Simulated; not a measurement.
# BH2+ (singlet): correlated methods under varied settings at distance B1–H2 = 1.609 Å

Aim: run BH2+ (singlet) at one geometry under a spread of methods and options, and see what each costs and gives.

Method: the settings change from run to run; program: unnamed code, Gaussian basis.

18 further runs of the same task are left out: 11 that didn't finish, 7 set aside as unsound or not needed.

### Step 1. What is computed

The geometry derives from a PBE0/def2-TZVP stationary point (not a proven minimum). One bond is set to the value named and the two fragments are kept rigid.

3 atoms, charge 1, spin multiplicity 1.

Atoms are counted from 1 here; the program's logs count them from 0.

Bond lengths: B1–H3 1.179 Å.

### Step 2. MP2 on UHF/cc-pVDZ

The input, in.yaml:

```yaml
crystal:
  periodic: [false, false, false]
  atoms:
    - {symbol: B, position_ang: [0.000000, 0.000000, 0.143273]}
    - {symbol: H, position_ang: [0.000000, 0.000000, -1.465727]}
    - {symbol: H, position_ang: [0.000000, 0.000000, 1.322454]}
basis:
  gaussian: {orbitals: cc-pVDZ}
total_charge: 1
magnetization: {spin_polarized: true, initial_magnetization: 0}
correlation: {method: mp2, electrons: all}
```

Run with:

```console
> dft run in.yaml --threads 1 --pin off --events-out ev --progress --plain --max-ram 2393MiB
```

The log of the run:

```text
Functional definition: HF
  name "HF"
  cite "Fock, Z. Phys. 61, 126 (1930) doi:10.1007/BF01340294"
  parent pbe
  exchange = exact_x
  correlation = 0
221 factors; integrals over basis functions are off by at most 9.3e-4 eV
mean field evaluation 1: about -691.2978 eV, gradient 5.3e0 eV
mean field evaluation 2: about -691.2972 eV, gradient 5.3e0 eV
mean field evaluation 4: about -691.6459 eV, gradient 1.6e-1 eV
mean field evaluation 8: about -691.6462 eV, gradient 4.1e-6 eV
mean field -691.64622689 eV, -25.4175300235 hartree, gradient 4.1e-6 eV, S^2 0.000000; 0 other end points of the search recorded, 0 dependent functions left out
reference -691.64622689 eV, -25.4175300235 hartree; 3, 3 occupied and 21, 21 virtual orbitals, 221 factors
second order -1.65311595 eV of doubles, -0.00000000 eV of singles
Total energy: -693.29934284 eV, -25.4782809140 hartree
```

Run time: 0.09 s. Hardware: 1 thread of Arm Neoverse V2, shared host.

From the report: ⟨S²⟩ of the determinant 0.000 (pure singlet: 0.00).

### Step 3. MRCISD+Q(relaxed)(4,4)/cc-pVDZ

Changes to in.yaml since step 2:

```diff
@@ -9,3 +9,3 @@
 total_charge: 1
-magnetization: {spin_polarized: true, initial_magnetization: 0}
-correlation: {method: mp2, electrons: all}
+correlation: {method: fic_mrcisd_q_relaxed, electrons: outside_noble_gas, active_space: {window: {electrons: 4, orbitals: 4}}}
+scf: {lower_state_search: full}
```

Same command.

The log of the run, shortened:

```text
Functional definition: HF
  name "HF"
  cite "Fock, Z. Phys. 61, 126 (1930) doi:10.1007/BF01340294"
  parent pbe
[...]
221 factors; integrals over basis functions are off by at most 9.3e-4 eV
[...]
mean field -691.64622689 eV, -25.4175300235 hartree, gradient 2.0e-7 eV, S^2 0.000000; 0 other end points of the search recorded, 0 dependent functions left out
reference -691.64622689 eV, -25.4175300235 hartree; 3, 3 occupied and 21, 21 virtual orbitals, 221 factors
state -692.74392063 eV, -25.4578695245 hartree
contracted CI cycle   1: correlation 0.00000000 eV, 0.0000000000 hartree, residual 7.58e0 eV
contracted CI cycle   2: correlation -1.03913472 eV, -0.0381874965 hartree, residual 1.94e0 eV
contracted CI cycle   3: correlation -1.10152216 eV, -0.0404801928 hartree, residual 8.92e-1 eV
contracted CI cycle   4: correlation -1.11733822 eV, -0.0410614221 hartree, residual 3.96e-1 eV
[...]
contracted CI cycle   7: correlation -1.62133518 eV, -0.0595829691 hartree, residual 4.14e-2 eV
contracted CI cycle   8: correlation -1.62136350 eV, -0.0595840095 hartree, residual 1.51e-2 eV
contracted CI cycle   9: correlation -1.62136767 eV, -0.0595841629 hartree, residual 6.06e-3 eV
contracted CI cycle  10: correlation -1.62136833 eV, -0.0595841872 hartree, residual 2.36e-3 eV
contracted CI cycle  11: correlation -1.62136844 eV, -0.0595841910 hartree, residual 1.12e-3 eV
contracted CI cycle  12: correlation -1.62136846 eV, -0.0595841918 hartree, residual 4.20e-4 eV
state -692.22731225 eV, -25.4388845165 hartree; corrected -693.92352974 eV, -25.5012193597 hartree
state -692.22731225 eV, -25.4388845165 hartree; corrected -693.92352974 eV, -25.5012193597 hartree
the orbitals are reached from a further start. From the first start the search ends at -692.74391754 eV, -25.4578694107 hartree
WARN: the results are in doubt because another end's mean lies 0.517 eV lower, and its corrected mean 0.027 eV higher
Total energy: -693.92352974 eV, -25.5012193597 hartree
In doubt: another end's mean lies 0.517 eV lower, and its corrected mean 0.027 eV higher
```

Run time: 0.51 s. Hardware: 1 thread of Arm Neoverse V2, shared host.

From the report: 18 determinants; active occupations 2.00, 1.97, 0.02, 0.01. Mind the lines of doubt at the end of the log.

### Step 4. BCCD/cc-pVDZ

Changes to in.yaml since step 3:

```diff
@@ -9,3 +9,5 @@
 total_charge: 1
-correlation: {method: fic_mrcisd_q_relaxed, electrons: outside_noble_gas, active_space: {window: {electrons: 4, orbitals: 4}}}
-scf: {lower_state_search: full}
+magnetization: {spin_polarized: true, initial_magnetization: 0}
+hamiltonian: {xc: {name: PBE}}
+correlation: {method: bccd, electrons: outside_noble_gas}
+scf: {omitted_lower_state_checks: [cluster_reference]}
```

The command is unchanged.

The log of the run, shortened:

```text
Functional definition: PBE
  name "PBE"
  cite "Perdew, Burke & Ernzerhof, Phys. Rev. Lett. 77, 3865 (1996) doi:10.1103/PhysRevLett.77.3865"
  parent pbe
[...]
221 factors; integrals over basis functions are off by at most 9.3e-4 eV
[...]
mean field -694.51655420 eV, -25.5230126067 hartree, gradient 3.2e-6 eV, S^2 0.000000; 0 other end points of the search recorded, 0 dependent functions left out
1 core orbitals not correlated: weight in the atoms' cores, before any rotation towards them, 1.000 or more for the frozen orbitals, at most 0.000 for the correlated occupied ones
reference -691.52092396 eV, -25.4129252257 hartree; 2, 2 occupied and 21, 21 virtual orbitals, 221 factors
second order -1.67920354 eV of doubles, -0.07640585 eV of singles
cycle   1  -2.12670722 eV  change   -3.7e-1 eV  update   4.7e-2
[...]
cycle   9  -2.29971593 eV  change    3.1e-6 eV  update   1.5e-6
Total energy: -693.82063989 eV, -25.4974382273 hartree
Checks for a lower state left out: cluster_reference
```

It took 0.42 s on 1 thread of Arm Neoverse V2, shared host.

From the report: ⟨S²⟩ of the determinant 0.000 (pure singlet: 0.00); correlation -2.2997 eV; largest double amplitude 0.11.

### Step 5. MRCISD+Q(2,7)/cc-pVDZ

The input, in.yaml:

```yaml
crystal:
  periodic: [false, false, false]
  atoms:
    - {symbol: B, position_ang: [0.000000, 0.000000, 0.143273]}
    - {symbol: H, position_ang: [0.000000, 0.000000, -1.465727]}
    - {symbol: H, position_ang: [0.000000, 0.000000, 1.322454]}
basis:
  gaussian: {orbitals: cc-pVDZ}
total_charge: 1
correlation: {method: fic_mrcisd_q, electrons: valence, active_space: {window: {electrons: 2, orbitals: 7}, states: [{multiplicity: 1, weights: [1, 0.5, 1, 1]}], root: 0}}
```

The command is unchanged.

The log of the run, shortened:

```text
Functional definition: HF
  name "HF"
  cite "Fock, Z. Phys. 61, 126 (1930) doi:10.1007/BF01340294"
  parent pbe
[...]
402 factors; integrals over basis functions are off by at most 1.4e-7 eV
[...]
mean field -691.64622316 eV, -25.4175298866 hartree, gradient 2.0e-7 eV, S^2 0.000000; 0 other end points of the search recorded, 0 dependent functions left out
reference -691.64622316 eV, -25.4175298866 hartree; 3, 3 occupied and 21, 21 virtual orbitals, 402 factors
state -692.43092660 eV, -25.4463672060 hartree
state -686.05005134 eV, -25.2118743654 hartree
state -686.02649208 eV, -25.2110085785 hartree
state -680.89177194 eV, -25.0223110936 hartree
contracted CI cycle   1: correlation 0.00000000 eV, 0.0000000000 hartree, residual 8.83e0 eV
contracted CI cycle   2: correlation -1.33807506 eV, -0.0491733515 hartree, residual 1.99e0 eV
[...]
contracted CI cycle   4: correlation -1.72893055 eV, -0.0635370258 hartree, residual 3.95e-1 eV
contracted CI cycle   5: correlation -1.73243963 eV, -0.0636659821 hartree, residual 1.73e-1 eV
contracted CI cycle   6: correlation -1.73332259 eV, -0.0636984302 hartree, residual 1.03e-1 eV
contracted CI cycle   7: correlation -1.73365648 eV, -0.0637107006 hartree, residual 6.49e-2 eV
contracted CI cycle   8: correlation -1.73375213 eV, -0.0637142156 hartree, residual 3.00e-2 eV
contracted CI cycle   9: correlation -1.73377191 eV, -0.0637149425 hartree, residual 1.15e-2 eV
contracted CI cycle  10: correlation -1.73377463 eV, -0.0637150424 hartree, residual 4.05e-3 eV
contracted CI cycle  11: correlation -1.73377499 eV, -0.0637150556 hartree, residual 1.50e-3 eV
contracted CI cycle  12: correlation -1.73377503 eV, -0.0637150573 hartree, residual 4.48e-4 eV
state -680.89177194 eV, -25.0223110936 hartree; corrected -682.73306568 eV, -25.0899773906 hartree
Total energy: -693.89776363 eV, -25.5002724726 hartree
```

It took 1.7 s on 1 thread of Arm Neoverse V2, shared host.

From the report: 21 determinants; active occupations (of the averaged states) 1.22, 0.32, 0.29, 0.15, 0.01, 0.00, 0.00.

### Step 6. CCSDT(Q) on RHF/6-31G*

The input, in.yaml:

```yaml
crystal:
  periodic: [false, false, false]
  atoms:
    - {symbol: B, position_ang: [0.000000, 0.000000, 0.143273]}
    - {symbol: H, position_ang: [0.000000, 0.000000, -1.465727]}
    - {symbol: H, position_ang: [0.000000, 0.000000, 1.322454]}
basis:
  gaussian: {orbitals: "6-31G*"}
total_charge: 1
magnetization: {spin_polarized: false}
correlation: {method: ccsdt_q, electrons: all}
accuracy: high
scf: {omitted_lower_state_checks: [cluster_reference]}
```

The command is unchanged.

The log of the run, shortened:

```text
Functional definition: HF
  name "HF"
  cite "Fock, Z. Phys. 61, 126 (1930) doi:10.1007/BF01340294"
  parent pbe
[...]
342 factors; integrals over basis functions are off by at most 3.0e-9 eV
[...]
mean field -691.53139824 eV, -25.4133101485 hartree, gradient 1.6e-8 eV, S^2 0.000000; 0 other end points of the search recorded, 0 dependent functions left out
reference -691.53139824 eV, -25.4133101485 hartree; 3, 3 occupied and 16, 16 virtual orbitals, 342 factors
second order -1.53507913 eV of doubles, -0.00000000 eV of singles
cycle   1  -1.87119781 eV  change   -3.4e-1 eV  update   5.0e-2
[...]
cycle  18  -2.08819806 eV  change  -6.4e-11 eV  update  3.0e-10
perturbative correction -0.00079089 eV, -0.0000290646 hartree
Total energy: -693.62038718 eV, -25.4900790762 hartree
Checks for a lower state left out: cluster_reference
```

Wall time 0.39 s (1 thread of Arm Neoverse V2, shared host).

From the report: correlation -2.0890 eV; T1 0.010; largest double amplitude 0.13.

### Step 7. CCSDTQ on RHF/def2-SVP

The input, in.yaml:

```yaml
crystal:
  periodic: [false, false, false]
  atoms:
    - {symbol: B, position_ang: [0.000000, 0.000000, 0.143273]}
    - {symbol: H, position_ang: [0.000000, 0.000000, -1.465727]}
    - {symbol: H, position_ang: [0.000000, 0.000000, 1.322454]}
basis:
  gaussian: {orbitals: def2-SVP}
total_charge: 1
magnetization: {spin_polarized: false}
hamiltonian: {pseudopotentials: {relativity: none}}
correlation: {method: ccsdtq, electrons: outside_noble_gas, diis_vectors: 4}
accuracy: high
scf: {lower_state_search: off}
```

Same command.

The log of the run, shortened:

```text
Functional definition: HF
  name "HF"
  cite "Fock, Z. Phys. 61, 126 (1930) doi:10.1007/BF01340294"
  parent pbe
[...]
445 factors; integrals over basis functions are off by at most 3.1e-9 eV
[...]
mean field -690.99365653 eV, -25.3935485051 hartree, gradient 5.2e-8 eV, S^2 0.000000; 0 other end points of the search recorded, 0 dependent functions left out
1 core orbitals not correlated: weight in the atoms' cores, before any rotation towards them, 1.000 or more for the frozen orbitals, at most 0.000 for the correlated occupied ones
reference -690.99365653 eV, -25.3935485051 hartree; 2, 2 occupied and 21, 21 virtual orbitals, 445 factors
second order -1.61952040 eV of doubles, -0.00000000 eV of singles
cycle   1  -1.99035822 eV  change   -3.7e-1 eV  update   5.0e-2
[...]
cycle  21  -2.21038882 eV  change   4.9e-10 eV  update  1.9e-10
Total energy: -693.20404535 eV, -25.4747787959 hartree
Checks for a lower state left out: stability, starts, cluster_reference, orbital_swaps, neighbouring_geometries, increment
```

Wall time 1.5 s (1 thread of Arm Neoverse V2, shared host).

From the report: correlation -2.2104 eV; T1 0.011; largest double amplitude 0.11.

### Step 8. MP2 on UHF/def2-SVP

The input, in.yaml:

```yaml
crystal:
  periodic: [false, false, false]
  atoms:
    - {symbol: B, position_ang: [0.000000, 0.000000, 0.143273]}
    - {symbol: H, position_ang: [0.000000, 0.000000, -1.465727]}
    - {symbol: H, position_ang: [0.000000, 0.000000, 1.322454]}
basis:
  gaussian: {orbitals: def2-SVP}
total_charge: 1
magnetization: {spin_polarized: true, initial_magnetization: 0}
correlation: {method: mp2, electrons: outside_noble_gas}
```

Launched as before.

The log of the run:

```text
Functional definition: HF
  name "HF"
  cite "Fock, Z. Phys. 61, 126 (1930) doi:10.1007/BF01340294"
  parent pbe
  exchange = exact_x
  correlation = 0
250 factors; integrals over basis functions are off by at most 1.4e-3 eV
mean field evaluation 1: about -690.6413 eV, gradient 5.3e0 eV
mean field evaluation 2: about -690.6407 eV, gradient 5.3e0 eV
mean field evaluation 4: about -690.9934 eV, gradient 1.6e-1 eV
mean field evaluation 8: about -690.9937 eV, gradient 1.6e-5 eV
mean field -690.99365391 eV, -25.3935484088 hartree, gradient 2.4e-6 eV, S^2 0.000000; 0 other end points of the search recorded, 0 dependent functions left out
1 core orbitals not correlated: weight in the atoms' cores, before any rotation towards them, 1.000 or more for the frozen orbitals, at most 0.000 for the correlated occupied ones
reference -690.99365391 eV, -25.3935484088 hartree; 2, 2 occupied and 21, 21 virtual orbitals, 250 factors
second order -1.61949684 eV of doubles, -0.00000000 eV of singles
Total energy: -692.61315074 eV, -25.4530638198 hartree
```

It took 0.09 s on 1 thread of Arm Neoverse V2, shared host.

From the report: ⟨S²⟩ of the determinant 0.000 (pure singlet: 0.00).

### Step 9. CASCI(4,3)/cc-pVDZ

The input, in.yaml:

```yaml
crystal:
  periodic: [false, false, false]
  atoms:
    - {symbol: B, position_ang: [0.000000, 0.000000, 0.143273]}
    - {symbol: H, position_ang: [0.000000, 0.000000, -1.465727]}
    - {symbol: H, position_ang: [0.000000, 0.000000, 1.322454]}
basis:
  gaussian: {orbitals: cc-pVDZ}
total_charge: 1
hamiltonian: {pseudopotentials: {relativity: scalar}}
correlation: {active_space: {window: {electrons: 4, orbitals: 3}, fixed_orbitals: true}}
output: {forces: true}
```

The command is unchanged.

The log of the run, shortened:

```text
Functional definition: HF
  name "HF"
  cite "Fock, Z. Phys. 61, 126 (1930) doi:10.1007/BF01340294"
  parent pbe
[...]
221 factors; integrals over basis functions are off by at most 9.3e-4 eV
[...]
mean field -691.82014312 eV, -25.4239213270 hartree, gradient 2.0e-7 eV, S^2 0.000000; 0 other end points of the search recorded, 0 dependent functions left out
reference -691.82014312 eV, -25.4239213270 hartree; 3, 3 occupied and 21, 21 virtual orbitals, 221 factors
state -691.93618146 eV, -25.4281856575 hartree
[...]
WARN: the results are in doubt because the space or a class takes a part of the degenerate orbitals at -6.3510 eV
Total energy: -691.93618146 eV, -25.4281856575 hartree
Relativity: scalar
Atom 0 at     0.000000     0.000000     0.143273 Å, force    -0.000000    -0.000000    -5.056318 eV/Å
Atom 1 at     0.000000     0.000000    -1.465727 Å, force     0.000000     0.000000     4.906994 eV/Å
Atom 2 at     0.000000     0.000000     1.322454 Å, force     0.000000     0.000000     0.149324 eV/Å
Dipole moment:     0.000000     0.000000    -0.066362 e Å
In doubt: the space or a class takes a part of the degenerate orbitals at -6.3510 eV
```

It took 0.12 s on 1 thread of Arm Neoverse V2, shared host.

From the report: 5 determinants; active occupations 2.00, 1.99, 0.01. Mind the lines of doubt at the end of the log.

### Step 10. MP2 on RHF/def2-mTZVP

The input, in.yaml:

```yaml
crystal:
  periodic: [false, false, false]
  atoms:
    - {symbol: B, position_ang: [0.000000, 0.000000, 0.143273]}
    - {symbol: H, position_ang: [0.000000, 0.000000, -1.465727]}
    - {symbol: H, position_ang: [0.000000, 0.000000, 1.322454]}
basis:
  gaussian: {orbitals: def2-mTZVP}
total_charge: 1
magnetization: {spin_polarized: false}
correlation: {method: mp2, electrons: all}
output: {forces: true}
```

The command is unchanged.

The log of the run, shortened:

```text
Functional definition: HF
  name "HF"
  cite "Fock, Z. Phys. 61, 126 (1930) doi:10.1007/BF01340294"
  parent pbe
[...]
247 factors; integrals over basis functions are off by at most 1.1e-3 eV
[...]
mean field -691.65971576 eV, -25.4180257303 hartree, gradient 5.1e-7 eV, S^2 0.000000; 0 other end points of the search recorded, 0 dependent functions left out
reference -691.65971576 eV, -25.4180257303 hartree; 3, 3 occupied and 22, 22 virtual orbitals, 247 factors
second order -1.83099170 eV of doubles, -0.00000000 eV of singles
[...]
Total energy: -693.49070746 eV, -25.4853134341 hartree
Atom 0 at     0.000000     0.000000     0.143273 Å, force     0.000000     0.000000    -4.344288 eV/Å
Atom 1 at     0.000000     0.000000    -1.465727 Å, force     0.000000     0.000000     4.551809 eV/Å
Atom 2 at     0.000000     0.000000     1.322454 Å, force    -0.000000    -0.000000    -0.207522 eV/Å
Dipole moment:    -0.000000     0.000000    -0.062462 e Å
```

Wall time 0.12 s (1 thread of Arm Neoverse V2, shared host).

### Step 11. The runs in one table

 † marks a result that the program doubts.

```csv
level,correlated,functions,energy (eV),time
MP2 on UHF/cc-pVDZ,all,24,-693.2993,0.09 s
"MRCISD+Q(relaxed)(4,4)/cc-pVDZ †",outside noble gas,24,-693.9235,0.51 s
BCCD/cc-pVDZ (on PBE orbitals),outside noble gas,24,-693.8206,0.42 s
"MRCISD+Q(2,7)/cc-pVDZ (lowest root of an average)",valence,24,-693.8978,1.7 s
CCSDT(Q) on RHF/6-31G*,all,19,-693.6204,0.39 s
CCSDTQ on RHF/def2-SVP,outside noble gas,24,-693.2040,1.5 s
MP2 on UHF/def2-SVP,outside noble gas,24,-692.6132,0.09 s
"CASCI(4,3)/cc-pVDZ (relativity set) †",,24,-691.9362,0.12 s
MP2 on RHF/def2-mTZVP,all,25,-693.4907,0.12 s
```

### Step 12. Outcome

```
quantity                                                     value
    runs                                                         9
quickest                                MP2 on UHF/cc-pVDZ, 0.09 s
 slowest  MRCISD+Q(2,7)/cc-pVDZ (lowest root of an average), 1.7 s
```

Total energies in different bases, with other cores or another treatment of relativity can't be set against each other. MRCISD+Q(2,7)/cc-pVDZ (lowest root of an average) took 19 times as long as MP2 on UHF/cc-pVDZ; the jobs differ in more than the method.
